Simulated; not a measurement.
# SiH₂S₂: a spread of methods and bases

How do the results and run time of SiH₂S₂ respond when the settings are drawn wide?

The runs use an electronic-structure code, Gaussian basis; the settings change from run to run.

**1. The relaxed structure**

The structure was relaxed beforehand with PBE0-D4 in a triple-zeta def2 set.

SMILES `[SiH2]1SS1`, 5 atoms, charge 0, spin multiplicity 1.

Atoms are counted from 1 here; the program's logs count them from 0.

Bond lengths: Si1–S2 2.095 Å, Si1–S3 2.095 Å, Si1–H4 1.477 Å, Si1–H5 1.477 Å, S2–S3 2.151 Å. Angles: S2–Si1–S3 61.8°, S2–Si1–H4 118.1°, S2–Si1–H5 118.1°, S3–Si1–H4 118.1°, S3–Si1–H5 118.1°, H4–Si1–H5 113.5°, Si1–S2–S3 59.1°, Si1–S3–S2 59.1°.

**2. B3LYP5/STO-3G**

Input file in.yaml:

```yaml
crystal:
  periodic: [false, false, false]
  atoms:
    - {symbol: Si, position_ang: [-0.240247, 0.214394, -0.210251]}
    - {symbol: S, position_ang: [1.730736, -0.309945, 0.266533]}
    - {symbol: S, position_ang: [0.066736, -1.347206, 1.151438]}
    - {symbol: H, position_ang: [-0.743894, -0.126035, -1.556382]}
    - {symbol: H, position_ang: [-0.763429, 1.495092, 0.307161]}
basis:
  gaussian: {orbitals: STO-3G}
hamiltonian: {xc: {name: B3LYP5}}
output: {forces: true}
```

Started as:

```bash
$ dft run in.yaml --threads 2 --pin off --events-out ev --progress --plain --max-ram 4352MiB
```

Log:

```text
Functional definition: B3LYP5
  name "B3LYP5"
  cite "Stephens, Devlin, Chabalowski & Frisch, J. Phys. Chem. 98, 11623 (1994) doi:10.1021/j100096a001"
  cite "Becke, Phys. Rev. A 38, 3098 (1988) doi:10.1103/PhysRevA.38.3098"
  cite "Lee, Yang & Parr, Phys. Rev. B 37, 785 (1988) doi:10.1103/PhysRevB.37.785"
  cite "Vosko, Wilk & Nusair, Can. J. Phys. 58, 1200 (1980) doi:10.1139/p80-159"
  parameter a0 = 0.2
  parameter ax = 0.72
  parameter ac = 0.81
  exchange = (1 - a0 - ax)*slater_x + ax*b88_x + a0*exact_x
  correlation = (1 - ac)*vwn5_c + ac*lyp_c
317 factors; integrals over basis functions are off by at most 2.1e-5 eV
mean field evaluation 1: about -29242.6799 eV, gradient 2.0e1 eV
mean field evaluation 2: about -29242.1585 eV, gradient 2.4e1 eV
mean field evaluation 4: about -29244.4054 eV, gradient 2.5e-1 eV
mean field evaluation 8: about -29244.4013 eV, gradient 1.2e-3 eV
mean field -29244.40128526 eV, -1074.7119246660 hartree, gradient 4.7e-6 eV, S^2 0.000000; 0 other end points of the search recorded, 0 dependent functions left out
the calculation of the forces begins
reference -29244.40142239 eV, -1074.7119297056 hartree; 24, 24 occupied and 5, 5 virtual orbitals, 317 factors
Total energy: -29244.40142239 eV, -1074.7119297056 hartree
Atom 0 at    -0.240247     0.214394    -0.210251 Å, force    -0.889919     0.814900    -0.718224 eV/Å
Atom 1 at     1.730736    -0.309945     0.266533 Å, force     1.030172     0.218516    -0.179285 eV/Å
Atom 2 at     0.066736    -1.347206     1.151438 Å, force    -0.479635    -0.722643     0.623604 eV/Å
Atom 3 at    -0.743894    -0.126035    -1.556382 Å, force     0.164554     0.270238     0.626232 eV/Å
Atom 4 at    -0.763429     1.495092     0.307161 Å, force     0.174828    -0.581011    -0.352328 eV/Å
Dipole moment:    -0.222882     0.204094    -0.179881 e Å
```

Wall time 0.4 s (2 threads of Arm Neoverse V2, shared host).

Largest force 1.404 eV/Å, dipole 1.69 D.

**3. SVWN5/6-31G***

This run has a grid of angular degree 23.

in.yaml, as its differences from that of step 2:

```diff
@@ -9,4 +9,4 @@
 basis:
-  gaussian: {orbitals: STO-3G}
-hamiltonian: {xc: {name: B3LYP5}}
+  gaussian: {orbitals: "6-31G*", final_grid: {core_spheres: 8, valence_spheres: 7, degree: 23}}
+hamiltonian: {xc: {name: SVWN5}}
 output: {forces: true}
```

The command is unchanged.

Log:

```text
Functional definition: SVWN5
  name "SVWN5"
  cite "Dirac, Proc. Camb. Phil. Soc. 26, 376 (1930) doi:10.1017/S0305004100016108"
  cite "Slater, Phys. Rev. 81, 385 (1951) doi:10.1103/PhysRev.81.385"
  cite "Vosko, Wilk & Nusair, Can. J. Phys. 58, 1200 (1980) doi:10.1139/p80-159"
  exchange = slater_x
  correlation = vwn5_c
714 factors; their error is unknown
mean field evaluation 1: about -29473.0467 eV, gradient 1.6e1 eV
mean field evaluation 2: about -29472.8515 eV, gradient 1.9e1 eV
mean field evaluation 4: about -29473.9543 eV, gradient 1.8e0 eV
mean field evaluation 8: about -29473.9111 eV, gradient 1.0e-2 eV
mean field -29473.91106063 eV, -1083.1462533437 hartree, gradient 2.1e-5 eV, S^2 0.000000; 0 other end points of the search recorded, 0 dependent functions left out
the calculation of the forces begins
reference -29473.91108864 eV, -1083.1462543731 hartree; 24, 24 occupied and 37, 37 virtual orbitals, 714 factors
Total energy: -29473.91108864 eV, -1083.1462543731 hartree
Atom 0 at    -0.240247     0.214394    -0.210251 Å, force    -0.072572     0.066455    -0.058571 eV/Å
Atom 1 at     1.730736    -0.309945     0.266533 Å, force     0.495071     0.112958    -0.093068 eV/Å
Atom 2 at     0.066736    -1.347206     1.151438 Å, force    -0.240822    -0.345774     0.298264 eV/Å
Atom 3 at    -0.743894    -0.126035    -1.556382 Å, force    -0.088671    -0.097104    -0.280550 eV/Å
Atom 4 at    -0.763429     1.495092     0.307161 Å, force    -0.093006     0.263465     0.133925 eV/Å
Dipole moment:    -0.310076     0.283937    -0.250252 e Å
```

It took 0.3 s on 2 threads of Arm Neoverse V2, shared host.

Largest force 0.516 eV/Å, dipole 2.35 D.

**4. wB97/def2-TZVPD**

Options: charge +1, multiplicity 2, relativity set to scalar, high accuracy.

in.yaml, as its differences from that of step 3:

```diff
@@ -9,4 +9,7 @@
 basis:
-  gaussian: {orbitals: "6-31G*", final_grid: {core_spheres: 8, valence_spheres: 7, degree: 23}}
-hamiltonian: {xc: {name: SVWN5}}
+  gaussian: {orbitals: def2-TZVPD}
+total_charge: 1
+magnetization: {spin_polarized: true, initial_magnetization: 1}
+hamiltonian: {xc: {name: wB97}, pseudopotentials: {relativity: scalar}}
+accuracy: high
 output: {forces: true}
```

The command is unchanged.

Log:

```text
Functional definition: wB97
  name "wB97"
  cite "Chai & Head-Gordon, J. Chem. Phys. 128, 084106 (2008) doi:10.1063/1.2834918"
  cite "Becke, J. Chem. Phys. 107, 8554 (1997) doi:10.1063/1.475007"
  parameter omega = 0.4/bohr
  parameter cx1 = 1.13116
  parameter cx2 = -2.74915
  parameter cx3 = 12.0900
  parameter cx4 = -5.71642
  parameter css1 = -2.55352
  parameter css2 = 11.8926
  parameter css3 = -26.9452
  parameter css4 = 17.0927
  parameter cos1 = 3.99051
  parameter cos2 = -17.0066
  parameter cos3 = 1.07292
  parameter cos4 = 8.88211
  # The coefficients of nought are those of the uniform gas.
  exchange = spin_sum(e_x_unif_sr(omega)*poly(b97_u_x, 1, cx1, cx2, cx3, cx4)) + exact_x_lr(omega)
  correlation = spin_sum(e_c_pw_same_spin*poly(b97_u_same, 1, css1, css2, css3, css4))
      + integral(e_c_pw_opposite_spin*poly(b97_u_opposite, 1, cos1, cos2, cos3, cos4))
2443 factors; integrals over basis functions are off by at most 4.1e-9 eV
718 factors; integrals over basis functions are off by at most 2.2e-9 eV
mean field evaluation 1: about -29640.1201 eV, gradient 9.8e0 eV
mean field evaluation 2: about -29640.6001 eV, gradient 4.4e0 eV
mean field evaluation 4: about -29640.6823 eV, gradient 2.7e-1 eV
mean field evaluation 8: about -29640.6837 eV, gradient 1.4e-2 eV
mean field evaluation 16: about -29640.6837 eV, gradient 9.3e-5 eV
mean field evaluation 32: about -29640.6356 eV, gradient 1.2e0 eV
mean field -29640.68374859 eV, -1089.2750365835 hartree, gradient 5.9e-8 eV, S^2 0.763176; 1 other end points of the search recorded, 0 dependent functions left out
the calculation of the forces begins
reference -29640.68374690 eV, -1089.2750365215 hartree; 24, 23 occupied and 129, 130 virtual orbitals, 2443 factors
Total energy: -29640.68374690 eV, -1089.2750365215 hartree
Relativity: scalar
Atom 0 at    -0.240247     0.214394    -0.210251 Å, force    -1.334861     1.222335    -1.077322 eV/Å
Atom 1 at     1.730736    -0.309945     0.266533 Å, force    -1.563700    -1.657762     1.425756 eV/Å
Atom 2 at     0.066736    -1.347206     1.151438 Å, force     2.451295     0.844990    -0.709407 eV/Å
Atom 3 at    -0.743894    -0.126035    -1.556382 Å, force     0.223119    -0.162645     0.228932 eV/Å
Atom 4 at    -0.763429     1.495092     0.307161 Å, force     0.224147    -0.246918     0.132042 eV/Å
Dipole moment:    -0.181763     0.166441    -0.146695 e Å
```

Wall time 42 s (2 threads of Arm Neoverse V2, shared host); peak memory 1.1 GiB.

Largest force 2.688 eV/Å, ⟨S²⟩ 0.763.

**5. r2SCAN/pcseg-2**

in.yaml, as its differences from that of step 4:

```diff
@@ -9,7 +9,4 @@
 basis:
-  gaussian: {orbitals: def2-TZVPD}
-total_charge: 1
-magnetization: {spin_polarized: true, initial_magnetization: 1}
-hamiltonian: {xc: {name: wB97}, pseudopotentials: {relativity: scalar}}
-accuracy: high
+  gaussian: {orbitals: pcseg-2}
+hamiltonian: {xc: {name: r2SCAN}}
 output: {forces: true}
```

Same command.

Log:

```text
Functional definition: r2SCAN
  name "r2SCAN"
  cite "Furness, Kaplan, Ning, Perdew & Sun, J. Phys. Chem. Lett. 11, 8208 (2020) doi:10.1021/acs.jpclett.0c02405"
  cite "Furness, Kaplan, Ning, Perdew & Sun, J. Phys. Chem. Lett. 11, 9248 (2020) doi:10.1021/acs.jpclett.0c03077"
  parent r2scan
  parameter k0 = 0.174
  parameter k1 = 0.065
  parameter a1 = 4.9479
  exchange = r2scan_x(k0 = k0, k1 = k1, a1 = a1)
  correlation = r2scan_c
862 factors; their error is unknown
mean field evaluation 1: about -29579.7703 eV, gradient 1.9e1 eV
mean field evaluation 2: about -29579.6011 eV, gradient 2.2e1 eV
mean field evaluation 4: about -29580.7883 eV, gradient 1.1e0 eV
mean field evaluation 8: about -29580.7533 eV, gradient 3.1e-2 eV
mean field evaluation 16: about -29580.7533 eV, gradient 1.1e-5 eV
mean field -29580.75327663 eV, -1087.0726323614 hartree, gradient 8.5e-6 eV, S^2 0.000000; 0 other end points of the search recorded, 0 dependent functions left out
the calculation of the forces begins
reference -29580.75328888 eV, -1087.0726328115 hartree; 24, 24 occupied and 106, 106 virtual orbitals, 862 factors
Total energy: -29580.75328888 eV, -1087.0726328115 hartree
Atom 0 at    -0.240247     0.214394    -0.210251 Å, force    -0.047583     0.043572    -0.038403 eV/Å
Atom 1 at     1.730736    -0.309945     0.266533 Å, force     0.158935     0.074835    -0.063425 eV/Å
Atom 2 at     0.066736    -1.347206     1.151438 Å, force    -0.127432    -0.103683     0.088851 eV/Å
Atom 3 at    -0.743894    -0.126035    -1.556382 Å, force     0.007730     0.017907     0.035543 eV/Å
Atom 4 at    -0.763429     1.495092     0.307161 Å, force     0.008350    -0.032631    -0.022566 eV/Å
Dipole moment:    -0.298143     0.273011    -0.240622 e Å
```

It took 2.6 s on 2 threads of Arm Neoverse V2, shared host.

Largest force 0.187 eV/Å, dipole 2.26 D.

**6. PBE0-DH/def2-SVPD**

in.yaml, as its differences from that of step 5:

```diff
@@ -9,4 +9,3 @@
 basis:
-  gaussian: {orbitals: pcseg-2}
-hamiltonian: {xc: {name: r2SCAN}}
-output: {forces: true}
+  gaussian: {orbitals: def2-SVPD}
+hamiltonian: {xc: {name: PBE0-DH}}
```

Same command.

Log:

```text
Functional definition: PBE0-DH
  name "PBE0-DH"
  cite "Brémond & Adamo, J. Chem. Phys. 135, 024106 (2011) doi:10.1063/1.3604569"
  cite "Perdew, Burke & Ernzerhof, Phys. Rev. Lett. 77, 3865 (1996) doi:10.1103/PhysRevLett.77.3865"
  parameter a = 1/2
  parameter c = 1/8
  exchange = (1 - a)*pbe_x + a*exact_x
  correlation = (1 - c)*pbe_c + c*(mp2_os + mp2_ss)
878 factors; integrals over basis functions are off by at most 8.8e-4 eV
mean field evaluation 1: about -29557.6115 eV, gradient 9.9e0 eV
mean field evaluation 2: about -29557.6346 eV, gradient 9.9e0 eV
mean field evaluation 4: about -29557.9742 eV, gradient 1.4e0 eV
mean field evaluation 8: about -29557.9819 eV, gradient 2.0e-2 eV
mean field evaluation 16: about -29557.9819 eV, gradient 3.7e-6 eV
mean field -29557.98188669 eV, -1086.2357992161 hartree, gradient 3.5e-6 eV, S^2 0.000000; 0 other end points of the search recorded, 0 dependent functions left out
15 core orbitals not correlated: weight in the atoms' cores, before any rotation towards them, 1.000 or more for the frozen orbitals, at most 0.000 for the correlated occupied ones
reference -29557.98191105 eV, -1086.2358001115 hartree; 9, 9 occupied and 70, 70 virtual orbitals, 878 factors
second order -12.86339794 eV of doubles, -0.00000000 eV of singles
Total energy: -29559.58983580 eV, -1086.2948902559 hartree
```

Wall time 1.6 s (2 threads of Arm Neoverse V2, shared host).

[end of part 1 of 2]
